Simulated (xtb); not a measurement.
xtb input (GFN2-xTB):

```bash
xtb mol.xyz --gfn 2 --sp --chrg 0 --uhf 1
```
mol.xyz:
```
8

C      1.14995060    -0.54805815     0.07775131
C      0.10013169     0.48549506     0.15382061
O     -1.15118388    -0.08480778    -0.21949146
H     -1.80250648     0.62027496    -0.28928720
H      0.05460212     0.90627730     1.17027120
H      0.34691307     1.32963965    -0.51637605
H      2.11023961    -0.38271992     0.54416248
H      0.99972909    -1.41963110    -0.54227020
```

Output:

```
-----------------------------------------------------------
     |                   =====================                   |
     |                           x T B                           |
     |                   =====================                   |
     |                         S. Grimme                         |
     |          Mulliken Center for Theoretical Chemistry        |
     |                    University of Bonn                     |
      -----------------------------------------------------------

   xtb is free software: you can redistribute it and/or modify it under
   the terms of the GNU Lesser General Public License as published by
   the Free Software Foundation, either version 3 of the License, or
   (at your option) any later version.

   xtb is distributed in the hope that it will be useful,
   but WITHOUT ANY WARRANTY; without even the implied warranty of
   MERCHANTABILITY or FITNESS FOR A PARTICULAR PURPOSE.  See the
   GNU Lesser General Public License for more details.

   Cite this work as:
   * C. Bannwarth, E. Caldeweyher, S. Ehlert, A. Hansen, P. Pracht,
     J. Seibert, S. Spicher, S. Grimme, WIREs Comput. Mol. Sci., 2020, 11,
     e01493. DOI: 10.1002/wcms.1493

   for GFN2-xTB:
   * C. Bannwarth, S. Ehlert and S. Grimme., J. Chem. Theory Comput., 2019,
     15, 1652-1671. DOI: 10.1021/acs.jctc.8b01176
   for GFN1-xTB:
   * S. Grimme, C. Bannwarth, P. Shushkov, J. Chem. Theory Comput., 2017,
     13, 1989-2009. DOI: 10.1021/acs.jctc.7b00118
   for GFN0-xTB:
   * P. Pracht, E. Caldeweyher, S. Ehlert, S. Grimme, ChemRxiv, 2019, preprint.
     DOI: 10.26434/chemrxiv.8326202.v1
   for GFN-FF:
   * S. Spicher and S. Grimme, Angew. Chem. Int. Ed., 2020, 59, 15665-15673.
     DOI: 10.1002/anie.202004239

   for ALPB and GBSA implicit solvation:
   * S. Ehlert, M. Stahn, S. Spicher, S. Grimme, J. Chem. Theory Comput.,
     2021, 17, 4250-4261. DOI: 10.1021/acs.jctc.1c00471

   for ddCOSMO and CPCM-X implicit solvation:
   * M. Stahn, S. Ehlert, S. Grimme, J. Phys. Chem. A,
     2023, XX, XXXX-XXXX. DOI: 10.1021/acs.jpca.3c04382

   for DFT-D4:
   * E. Caldeweyher, C. Bannwarth and S. Grimme, J. Chem. Phys., 2017,
     147, 034112. DOI: 10.1063/1.4993215
   * E. Caldeweyher, S. Ehlert, A. Hansen, H. Neugebauer, S. Spicher,
     C. Bannwarth and S. Grimme, J. Chem. Phys., 2019, 150, 154122.
     DOI: 10.1063/1.5090222
   * E. Caldeweyher, J.-M. Mewes, S. Ehlert and S. Grimme, Phys. Chem. Chem. Phys.
     2020, 22, 8499-8512. DOI: 10.1039/D0CP00502A

   for sTDA-xTB:
   * S. Grimme and C. Bannwarth, J. Chem. Phys., 2016, 145, 054103.
     DOI: 10.1063/1.4959605

   in the mass-spec context:
   * V. Asgeirsson, C. Bauer and S. Grimme, Chem. Sci., 2017, 8, 4879.
[...]
             Fermi-level           -0.2521502 Eh           -6.8614 eV

 SCC (total)                   0 d,  0 h,  0 min,  0.005 sec
 SCC setup                      ...        0 min,  0.000 sec (  3.457%)
 Dispersion                     ...        0 min,  0.000 sec (  1.558%)
 classical contributions        ...        0 min,  0.000 sec (  0.654%)
 integral evaluation            ...        0 min,  0.001 sec ( 11.815%)
 iterations                     ...        0 min,  0.002 sec ( 53.476%)
 molecular gradient             ...        0 min,  0.001 sec ( 23.266%)
 printout                       ...        0 min,  0.000 sec (  5.392%)

         :::::::::::::::::::::::::::::::::::::::::::::::::::::
         ::                     SUMMARY                     ::
         :::::::::::::::::::::::::::::::::::::::::::::::::::::
         :: total energy             -10.789519006578 Eh    ::
         :: gradient norm              0.018313919583 Eh/a0 ::
         :: HOMO-LUMO gap              9.557662178045 eV    ::
         ::.................................................::
         :: SCC energy               -10.898084780090 Eh    ::
         :: -> isotropic ES            0.025821685856 Eh    ::
         :: -> anisotropic ES          0.003329293864 Eh    ::
         :: -> anisotropic XC          0.003453225401 Eh    ::
         :: -> dispersion             -0.002412078737 Eh    ::
         :: repulsion energy           0.108565773512 Eh    ::
         :: add. restraining           0.000000000000 Eh    ::
         :: total charge               0.000000000000 e     ::
         :::::::::::::::::::::::::::::::::::::::::::::::::::::

           -------------------------------------------------
          |                Property Printout                |
           -------------------------------------------------

    * Orbital Energies and Occupations

         #    Occupation            Energy/Eh            Energy/eV
      -------------------------------------------------------------
         1        2.0000           -0.6882574             -18.7284
         2        2.0000           -0.6268027             -17.0562
         3        2.0000           -0.5738889             -15.6163
         4        2.0000           -0.5647703             -15.3682
         5        2.0000           -0.5294891             -14.4081
         6        2.0000           -0.5048427             -13.7375
         7        2.0000           -0.4634654             -12.6115
         8        2.0000           -0.4554647             -12.3938
         9        2.0000           -0.4202467             -11.4355
        10        1.0000           -0.3131973              -8.5225 (HOMO)
        11                          0.0380403               1.0351 (LUMO)
        12                          0.1151213               3.1326
        13                          0.1246925               3.3931
        14                          0.1759616               4.7882
        15                          0.2118297               5.7642
Note: The following floating-point exceptions are signalling: IEEE_UNDERFLOW_FLAG IEEE_DENORMAL
normal termination of xtb
        16                          0.2604519               7.0873
        17                          0.3343197               9.0973
      -------------------------------------------------------------
                  HL-Gap            0.3512376 Eh            9.5577 eV
             Fermi-level           -0.2521502 Eh           -6.8614 eV

     #   Z          covCN         q      C6AA      α(0)
     1   6 C        2.830    -0.119    30.998     9.123
     2   6 C        3.672     0.097    19.211     6.282
     3   8 O        1.655    -0.437    21.574     6.270
     4   1 H        0.805     0.283     0.775     1.383
     5   1 H        0.923     0.036     2.499     2.472
     6   1 H        0.922     0.038     2.482     2.464
     7   1 H        0.926     0.040     2.451     2.448
     8   1 H        0.926     0.062     2.173     2.305

 Mol. C6AA /au·bohr⁶  :        466.886020
 Mol. C8AA /au·bohr⁸  :       9741.949605
 Mol. α(0) /au        :         32.747851

Wiberg/Mayer (AO) data.
largest (>0.10) Wiberg bond orders for each atom

 ---------------------------------------------------------------------------
     #   Z sym  total        # sym  WBO       # sym  WBO       # sym  WBO
 ---------------------------------------------------------------------------
     1   6 C    3.181 --     2 C    1.097     7 H    0.984     8 H    0.981
     2   6 C    3.959 --     1 C    1.097     3 O    0.990     5 H    0.944
                             6 H    0.923
     3   8 O    1.959 --     2 C    0.990     4 H    0.907
     4   1 H    0.920 --     3 O    0.907
     5   1 H    0.998 --     2 C    0.944
     6   1 H    0.995 --     2 C    0.923
     7   1 H    0.998 --     1 C    0.984
     8   1 H    0.996 --     1 C    0.981
 ---------------------------------------------------------------------------

Topologies differ in total number of bonds
Writing topology from bond orders to xtbtopo.mol

molecular dipole:
                 x           y           z       tot (Debye)
 q only:        0.052       0.573       0.058
   full:        0.008       0.865       0.072       2.206
molecular quadrupole (traceless):
                xx          xy          yy          xz          yz          zz
 q only:        0.790      -2.040       0.211       0.190       0.031      -1.001
  q+dip:        0.315      -3.146       0.569       0.240       0.282      -0.884
   full:        0.705      -2.984       0.407       0.229       0.062      -1.113

           -------------------------------------------------
          | TOTAL ENERGY              -10.789519006578 Eh   |
          | GRADIENT NORM               0.018313919583 Eh/α |
          | HOMO-LUMO GAP               9.557662178045 eV   |
           -------------------------------------------------

------------------------------------------------------------------------
------------------------------------------------------------------------
 total:
 SCF:
```
